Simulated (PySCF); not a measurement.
PySCF input file for acetaldehyde cation (C₂H₄O), SMILES CC=O (connectivity only; charge and spin as stated), charge +1, multiplicity 2, r2SCAN/def2-TZVPD. The structure is that of neutral acetaldehyde at PBE0-D3(BJ)/def2-TZVP, not relaxed for the cation (vertical ionisation). The multiplicity is an assumed one; other spin states were not compared.

```python
import numpy as np
from pyscf import gto, scf, dft, lo
from pyscf.data import radii
from pyscf.prop.polarizability import uks as pol

mol = gto.M(
    atom='''
    C    -0.15146918   -1.16574442   -0.00000000
    C     0.38950205    0.22487328    0.00000000
    O    -0.27861947    1.21668703   -0.00000000
    H     0.27240098   -1.65407198   -0.88713141
    H     0.27240097   -1.65407198    0.88713142
    H    -1.23870778   -1.16856799    0.00000000
    H     1.49466443    0.38844254    0.00000000
    ''',
    basis='def2-TZVPD',
    charge=1,
    spin=1,
    max_memory=1600,
    verbose=4,
)
mf = dft.UKS(mol, xc='r2scan').density_fit(auxbasis='def2-universal-jkfit')
mf.grids.level = 4
mf.conv_tol = 1e-10
mf.max_cycle = 100
mf.kernel()
fine, coarse = mf.grids, dft.Grids(mol).set(level=1).build(with_non0tab=True)
for _ in range(3):  # follow internal instabilities
    mf.grids = coarse
    mo, _, stable, _ = mf.stability(return_status=True, nroots=4)
    mf.grids = fine
    if stable:
        break
    mf.kernel(mf.make_rdm1(mo, mf.mo_occ))
mf.analyze()

# [left out here: the lines that compute and print the populations, bond orders and multipoles]
```

Log of the run:

```
PySCF version 2.14.0

[INPUT] verbose = 4
[INPUT] num. atoms = 7
[INPUT] num. electrons = 23
[INPUT] charge = 1
[INPUT] spin (= nelec alpha-beta = 2S) = 1
[INPUT] symmetry False subgroup None
[INPUT] Mole.unit = angstrom
[INPUT] Symbol           X                Y                Z      unit          X                Y                Z       unit  Magmom
[INPUT]  1 C     -0.151469180000  -1.165744420000   0.000000000000 AA   -0.286235266512  -2.202937685040   0.000000000000 Bohr   0.0
[INPUT]  2 C      0.389502050000   0.224873280000   0.000000000000 AA    0.736052199457   0.424948911933   0.000000000000 Bohr   0.0
[INPUT]  3 O     -0.278619470000   1.216687030000   0.000000000000 AA   -0.526514491271   2.299205266010   0.000000000000 Bohr   0.0
[INPUT]  4 H      0.272400980000  -1.654071980000  -0.887131410000 AA    0.514763248263  -3.125743032517  -1.676435401399 Bohr   0.0
[INPUT]  5 H      0.272400970000  -1.654071980000   0.887131420000 AA    0.514763229366  -3.125743032517   1.676435420297 Bohr   0.0
[INPUT]  6 H     -1.238707780000  -1.168567990000   0.000000000000 AA   -2.340818452568  -2.208273459033   0.000000000000 Bohr   0.0
[INPUT]  7 H      1.494664430000   0.388442540000   0.000000000000 AA    2.824506420829   0.734050015730   0.000000000000 Bohr   0.0

nuclear repulsion = 70.1823492727461
number of shells = 60
number of NR pGTOs = 203
number of NR cGTOs = 150
basis = def2-TZVPD
ecp = {}


******** <class 'pyscf.df.df_jk.DFUKS'> ********
method = DFUKS
initial guess = minao
damping factor = 0
level_shift factor = 0
DIIS = <class 'pyscf.scf.diis.CDIIS'>
diis_start_cycle = 1
diis_space = 8
diis_damp = 0
SCF conv_tol = 1e-10
SCF conv_tol_grad = None
SCF max_cycles = 100
direct_scf = False
number electrons alpha = 12  beta = 11
XC library pyscf.dft.libxc version 7.1.2
    S. Lehtola, C. Steigemann, M. J. T. Oliveira, and M. A. L. Marques,  SoftwareX 7, 1–5 (2018)
XC functionals = r2scan
    J. W. Furness, A. D. Kaplan, J. Ning, J. P. Perdew, and J. Sun,  J. Phys. Chem. Lett. 11, 8208–8215 (2020)
    J. W. Furness, A. D. Kaplan, J. Ning, J. P. Perdew, and J. Sun,  J. Phys. Chem. Lett. 11, 9248–9248 (2020)
    J. W. Furness, A. D. Kaplan, J. Ning, J. P. Perdew, and J. Sun,  J. Phys. Chem. Lett. 11, 8208–8215 (2020)
    J. W. Furness, A. D. Kaplan, J. Ning, J. P. Perdew, and J. Sun,  J. Phys. Chem. Lett. 11, 9248–9248 (2020)
radial grids:
    Treutler-Ahlrichs [JCP 102, 346 (1995); DOI:10.1063/1.469408] (M4) radial grids

becke partition: Becke, JCP 88, 2547 (1988); DOI:10.1063/1.454033
pruning grids: <function nwchem_prune>
grids dens level: 4
symmetrized grids: False
atomic radii adjust function: <function treutler_atomic_radii_adjust>
small_rho_cutoff = 0
Set gradient conv threshold to 1e-05
tot grids = 148312
init E= -153.963118443746
  alpha nocc = 12  HOMO = -0.334105653809342  LUMO = -0.115891870883488
  beta  nocc = 11  HOMO = -0.43449956605376  LUMO = -0.334105653809338

WARN: HOMO -0.334105653809342 >= LUMO -0.334105653809338

cycle= 1 E= -153.369793956734  delta_E= 0.593  |g|= 0.377  |ddm|=  1.4
  alpha nocc = 12  HOMO = -0.546328507755312  LUMO = -0.372733649085045
  beta  nocc = 11  HOMO = -0.612667130672778  LUMO = -0.468138043707643
  HOMO = -0.546328507755  LUMO = -0.468138043708  gap/eV = 2.12767
cycle= 2 E= -153.040549228076  delta_E= 0.329  |g|= 0.986  |ddm|= 0.758
  alpha nocc = 12  HOMO = -0.609888121097744  LUMO = -0.374075410932839
  beta  nocc = 11  HOMO = -0.620526579333696  LUMO = -0.528715650029412
  HOMO = -0.609888121098  LUMO = -0.528715650029  gap/eV = 2.20882
cycle= 3 E= -153.430821545642  delta_E= -0.39  |g|= 0.125  |ddm|= 0.482
  alpha nocc = 12  HOMO = -0.594512037345812  LUMO = -0.352115233196912
  beta  nocc = 11  HOMO = -0.635699273415731  LUMO = -0.499818004304476
  HOMO = -0.594512037346  LUMO = -0.499818004304  gap/eV = 2.57676
cycle= 4 E= -153.437132750959  delta_E= -0.00631  |g|= 0.0774  |ddm|= 0.151
  alpha nocc = 12  HOMO = -0.599169474534499  LUMO = -0.35603876477288
  beta  nocc = 11  HOMO = -0.629579393489391  LUMO = -0.496782601598643
  HOMO = -0.599169474534  LUMO = -0.496782601599  gap/eV = 2.78609
cycle= 5 E= -153.439968355369  delta_E= -0.00284  |g|= 0.00948  |ddm|= 0.068
  alpha nocc = 12  HOMO = -0.602096224183725  LUMO = -0.3577426572656
  beta  nocc = 11  HOMO = -0.629128320391679  LUMO = -0.496570961803652
  HOMO = -0.602096224184  LUMO = -0.496570961804  gap/eV = 2.87149
cycle= 6 E= -153.440034651656  delta_E= -6.63e-05  |g|= 0.00398  |ddm|= 0.019
  alpha nocc = 12  HOMO = -0.601587049132991  LUMO = -0.357274827390334
  beta  nocc = 11  HOMO = -0.628752125529738  LUMO = -0.495293981320373
  HOMO = -0.601587049133  LUMO = -0.49529398132  gap/eV = 2.89238
cycle= 7 E= -153.440046361843  delta_E= -1.17e-05  |g|= 0.00155  |ddm|= 0.00566
  alpha nocc = 12  HOMO = -0.601994767120377  LUMO = -0.357780700301685
  beta  nocc = 11  HOMO = -0.628978223623046  LUMO = -0.495581019425757
  HOMO = -0.60199476712  LUMO = -0.495581019426  gap/eV = 2.89567
[...]
pop of  0 C 4s        0.00089 | 0.00095
pop of  0 C 5s        0.00017 | 0.00012
pop of  0 C 6s        0.00013 | 0.00010
pop of  0 C 2px       0.59050 | 0.58083
pop of  0 C 2py       0.51660 | 0.39917
pop of  0 C 2pz       0.57938 | 0.57666
pop of  0 C 3px       0.00179 | 0.00171
pop of  0 C 3py       0.00235 | 0.00198
pop of  0 C 3pz       0.00140 | 0.00140
pop of  0 C 4px       0.00042 | 0.00041
pop of  0 C 4py       0.00034 | 0.00036
pop of  0 C 4pz       0.00043 | 0.00041
pop of  0 C 3dxy      0.00075 | 0.00037
pop of  0 C 3dyz      0.00001 | 0.00003
pop of  0 C 3dz^2     0.00075 | 0.00072
pop of  0 C 3dxz      0.00104 | 0.00096
pop of  0 C 3dx2-y2    0.00088 | 0.00073
pop of  0 C 4dxy      0.00047 | 0.00044
pop of  0 C 4dyz      0.00035 | 0.00038
pop of  0 C 4dz^2     0.00012 | 0.00012
pop of  0 C 4dxz      0.00004 | 0.00004
pop of  0 C 4dx2-y2    0.00051 | 0.00052
pop of  0 C 5dxy      0.00036 | 0.00029
pop of  0 C 5dyz      0.00024 | 0.00021
pop of  0 C 5dz^2     0.00016 | 0.00015
pop of  0 C 5dxz      0.00010 | 0.00010
pop of  0 C 5dx2-y2    0.00036 | 0.00038
pop of  0 C 4f-3      0.00005 | 0.00004
pop of  0 C 4f-2      0.00002 | 0.00002
pop of  0 C 4f-1      0.00045 | 0.00045
pop of  0 C 4f+0      0.00001 | 0.00000
pop of  0 C 4f+1      0.00038 | 0.00036
pop of  0 C 4f+2      0.00001 | 0.00000
pop of  0 C 4f+3      0.00046 | 0.00041
pop of  1 C 1s        0.99996 | 0.99996
pop of  1 C 2s        0.49089 | 0.51422
pop of  1 C 3s        0.00371 | 0.00356
pop of  1 C 4s        0.00070 | 0.00060
pop of  1 C 5s        0.00035 | 0.00031
pop of  1 C 6s        0.00019 | 0.00020
pop of  1 C 2px       0.51705 | 0.51664
pop of  1 C 2py       0.45476 | 0.46520
pop of  1 C 2pz       0.28810 | 0.33180
pop of  1 C 3px       0.00431 | 0.00356
pop of  1 C 3py       0.00454 | 0.00416
pop of  1 C 3pz       0.00235 | 0.00220
pop of  1 C 4px       0.00097 | 0.00095
pop of  1 C 4py       0.00104 | 0.00085
pop of  1 C 4pz       0.00026 | 0.00028
pop of  1 C 3dxy      0.00141 | 0.00106
pop of  1 C 3dyz      0.00098 | 0.00112
pop of  1 C 3dz^2     0.00109 | 0.00097
pop of  1 C 3dxz      0.00034 | 0.00042
pop of  1 C 3dx2-y2    0.00189 | 0.00019
pop of  1 C 4dxy      0.00043 | 0.00033
pop of  1 C 4dyz      0.00060 | 0.00054
pop of  1 C 4dz^2     0.00003 | 0.00003
pop of  1 C 4dxz      0.00021 | 0.00018
pop of  1 C 4dx2-y2    0.00116 | 0.00042
pop of  1 C 5dxy      0.00037 | 0.00027
pop of  1 C 5dyz      0.00062 | 0.00055
pop of  1 C 5dz^2     0.00018 | 0.00015
pop of  1 C 5dxz      0.00018 | 0.00015
pop of  1 C 5dx2-y2    0.00057 | 0.00030
pop of  1 C 4f-3      0.00022 | 0.00016
pop of  1 C 4f-2      0.00004 | 0.00005
pop of  1 C 4f-1      0.00038 | 0.00036
pop of  1 C 4f+0      0.00028 | 0.00025
pop of  1 C 4f+1      0.00043 | 0.00040
pop of  1 C 4f+2      0.00003 | 0.00003
pop of  1 C 4f+3      0.00084 | 0.00064
pop of  2 O 1s        0.99997 | 0.99998
pop of  2 O 2s        0.85820 | 0.84317
pop of  2 O 3s        0.00251 | 0.00271
pop of  2 O 4s        0.00014 | 0.00013
pop of  2 O 5s        0.00047 | 0.00042
pop of  2 O 6s        0.00027 | 0.00025
pop of  2 O 2px       0.89321 | 0.38892
pop of  2 O 2py       0.82044 | 0.58924
pop of  2 O 2pz       0.75837 | 0.71038
pop of  2 O 3px       0.00420 | 0.00248
pop of  2 O 3py       0.00273 | 0.00179
pop of  2 O 3pz       0.00284 | 0.00228
pop of  2 O 4px       0.00019 | 0.00018
pop of  2 O 4py       0.00027 | 0.00019
pop of  2 O 4pz       0.00012 | 0.00016
pop of  2 O 5px       0.00015 | 0.00015
pop of  2 O 5py       0.00025 | 0.00022
pop of  2 O 5pz       0.00001 | 0.00001
pop of  2 O 3dxy      0.00424 | 0.00395
pop of  2 O 3dyz      0.00154 | 0.00149
pop of  2 O 3dz^2     0.00159 | 0.00157
pop of  2 O 3dxz      0.00069 | 0.00068
pop of  2 O 3dx2-y2    0.00229 | 0.00124
pop of  2 O 4dxy      0.00066 | 0.00049
pop of  2 O 4dyz      0.00007 | 0.00006
pop of  2 O 4dz^2     0.00031 | 0.00036
pop of  2 O 4dxz      0.00002 | 0.00002
pop of  2 O 4dx2-y2    0.00038 | 0.00012
pop of  2 O 5dxy      0.00008 | 0.00005
pop of  2 O 5dyz      0.00006 | 0.00008
pop of  2 O 5dz^2     0.00008 | 0.00008
pop of  2 O 5dxz      0.00003 | 0.00003
pop of  2 O 5dx2-y2    0.00006 | 0.00006
pop of  2 O 4f-3      0.00003 | 0.00008
pop of  2 O 4f-2      0.00003 | 0.00010
pop of  2 O 4f-1      0.00013 | 0.00010
pop of  2 O 4f+0      0.00008 | 0.00003
pop of  2 O 4f+1      0.00007 | 0.00004
pop of  2 O 4f+2      0.00000 | 0.00002
pop of  2 O 4f+3      0.00018 | 0.00033
pop of  3 H 1s        0.38334 | 0.38526
pop of  3 H 2s        0.00283 | 0.00285
pop of  3 H 3s        0.00160 | 0.00158
pop of  3 H 2px       0.00015 | 0.00014
pop of  3 H 2py       0.00052 | 0.00050
pop of  3 H 2pz       0.00048 | 0.00047
pop of  3 H 3px       0.00061 | 0.00059
pop of  3 H 3py       0.00054 | 0.00047
pop of  3 H 3pz       0.00029 | 0.00029
pop of  4 H 1s        0.38334 | 0.38526
pop of  4 H 2s        0.00283 | 0.00285
pop of  4 H 3s        0.00160 | 0.00158
pop of  4 H 2px       0.00015 | 0.00014
pop of  4 H 2py       0.00052 | 0.00050
pop of  4 H 2pz       0.00048 | 0.00047
pop of  4 H 3px       0.00061 | 0.00059
pop of  4 H 3py       0.00054 | 0.00047
pop of  4 H 3pz       0.00029 | 0.00029
pop of  5 H 1s        0.39309 | 0.39526
pop of  5 H 2s        0.00305 | 0.00307
pop of  5 H 3s        0.00170 | 0.00169
pop of  5 H 2px       0.00073 | 0.00073
pop of  5 H 2py       0.00030 | 0.00023
pop of  5 H 2pz       0.00015 | 0.00014
pop of  5 H 3px       0.00013 | 0.00013
pop of  5 H 3py       0.00083 | 0.00068
pop of  5 H 3pz       0.00060 | 0.00060
pop of  6 H 1s        0.43248 | 0.30182
pop of  6 H 2s        0.00493 | 0.00402
pop of  6 H 3s        0.00216 | 0.00203
pop of  6 H 2px       0.00108 | 0.00085
pop of  6 H 2py       0.00058 | 0.00041
pop of  6 H 2pz       0.00008 | 0.00010
pop of  6 H 3px       0.00037 | 0.00040
pop of  6 H 3py       0.00090 | 0.00081
pop of  6 H 3pz       0.00057 | 0.00055
In total            12.00000 | 11.00000
 [note: PySCF takes these on meta-Lowdin orbitals]
 ** Mulliken atomic charges   ( Nelec_alpha | Nelec_beta ) **
charge of  0C =     -0.33267  (     3.23712      3.09555 )
charge of  1C =      0.36551  (     2.78147      2.85303 )
charge of  2O =      0.08943  (     4.35693      3.55364 )
charge of  3H =      0.21749  (     0.39037      0.39214 )
charge of  4H =      0.21749  (     0.39037      0.39214 )
charge of  5H =      0.19688  (     0.40059      0.40253 )
charge of  6H =      0.24587  (     0.44316      0.31097 )

WARN: System has nonzero charge 1; the dipole moment is origin-dependent.
Location of origin: [0. 0. 0.]

Dipole moment(X, Y, Z, Debye):  1.70503, -1.56574,  0.00000
Mulliken charges [-0.486   0.3193  0.0174  0.261   0.261   0.2782  0.349 ] spin [ 0.1523 -0.097   0.8287 -0.0087 -0.0087  0.0073  0.1261]
lowdin charges [ 0.0695 -0.0757  0.3927  0.1379  0.1379  0.1196  0.2181] spin [1.019e-01 1.237e-01 6.870e-01 2.900e-03 2.900e-03 5.000e-04 8.130e-02]
meta_lowdin charges [-0.3327  0.3655  0.0894  0.2175  0.2175  0.1969  0.2459] spin [ 0.1416 -0.0716  0.8033 -0.0018 -0.0018 -0.0019  0.1322]
bond order C1-C2: Mayer 0.920, Wiberg (Lowdin) 1.343
bond order C1-O3: Mayer 0.079, Wiberg (Lowdin) 0.426
bond order C2-O3: Mayer 1.737, Wiberg (Lowdin) 2.765
bond order C1-H4: Mayer 0.903, Wiberg (Lowdin) 0.804
bond order C2-H4: Mayer 0.049, Wiberg (Lowdin) 0.196
bond order C1-H5: Mayer 0.903, Wiberg (Lowdin) 0.804
bond order C2-H5: Mayer 0.049, Wiberg (Lowdin) 0.196
bond order C1-H6: Mayer 0.909, Wiberg (Lowdin) 0.842
bond order C2-H6: Mayer 0.012, Wiberg (Lowdin) 0.173
bond order C1-H7: Mayer 0.013, Wiberg (Lowdin) 0.137
bond order C2-H7: Mayer 0.743, Wiberg (Lowdin) 0.695
bond order O3-H7: Mayer 0.057, Wiberg (Lowdin) 0.248
dipole / D [ 1.705  -1.5657  0.    ] traceless quadrupole (Buckingham) / D A [[ 0.8725  1.8341 -0.    ]
 [ 1.8341  2.6441 -0.    ]
 [-0.     -0.     -3.5166]]
ESP charges [-0.4644  0.389   0.0733  0.2481  0.2481  0.2689  0.2369]
Isotropic polarizability 25.1682949402
Polarizability anisotropy 12.7077977426
 [note: PySCF takes this from the diagonal elements only; the off-diagonal xy element, -0.836 bohr^3, is left out]
```

The run converged.
